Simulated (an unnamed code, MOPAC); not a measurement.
Zinc-blende CuCl, band gap

Reference value: 3.39 eV (measured, 2 K, not corrected to a static lattice; as tabulated in arXiv:1206.3780).

Task: What do PM7 semi-empirical Hartree-Fock (MOPAC), LDA, BLYP, PBE, PBE-D3(BJ), PBE-D4, B3LYP (VWN-RPA form), PBE0, Hartree–Fock give, and how far is each from the reference?

Result: 
```tsv
level (code)	value (eV)	cell (Å³/atom)	difference (eV)
PM7 semi-empirical Hartree-Fock (MOPAC) (MOPAC)	5.23	23.25	+1.84
LDA (unnamed code)	0.39 (direct)	19.84	-3.00
BLYP (unnamed code)	0.63 (direct)	19.84	-2.76
PBE (unnamed code)	0.54 (direct)	19.84	-2.85
PBE-D3(BJ) (unnamed code)	0.62	18.99	-2.77
PBE-D4 (unnamed code)	0.62	19.03	-2.77
B3LYP (VWN-RPA form) (unnamed code)	2.66 (direct)	19.84	-0.73
PBE0 (unnamed code)	3.08 (direct)	19.84	-0.31
Hartree–Fock (unnamed code)	11.06 (direct)	19.84	+7.67
```

Leaving aside PM7 semi-empirical Hartree-Fock (MOPAC), which can be fitted to such values or carry a doubt: Closest of these to the reference: PBE0 (-0.31 eV). Hartree–Fock (+7.67 eV) lies farthest from it. Of these only PBE0 lands within 0.5 eV.

Semilocal Kohn–Sham gaps run low as a rule, and all computed values are for a static lattice, while measured ones hold electron–phonon shifts unless said otherwise.  PM7 semi-empirical Hartree-Fock (MOPAC), PBE-D3(BJ), PBE-D4: the gap is read on the k mesh or supercell of the run alone and can be too large. PM7 semi-empirical Hartree-Fock (MOPAC): the method was fitted mainly to molecules. PM7 semi-empirical Hartree-Fock (MOPAC): gaps of these semi-empirical methods are Hartree–Fock-like level differences, and their formation enthalpies are fitted 298 K values. Values are at the measured cell; PM7 semi-empirical Hartree-Fock (MOPAC) at the level's own relaxed cell; PBE-D3(BJ) at the level's own relaxed cell; PBE-D4 at the level's own equilibrium cell. Cutoffs and k meshes differ between the levels. The unnamed code's density-functional and Hartree–Fock values are scalar-relativistic unless marked +SOC, with PAW data made under PBE.

Differences are worked out from the printed values.

The unnamed code is a quantum-chemistry and plane-wave program.
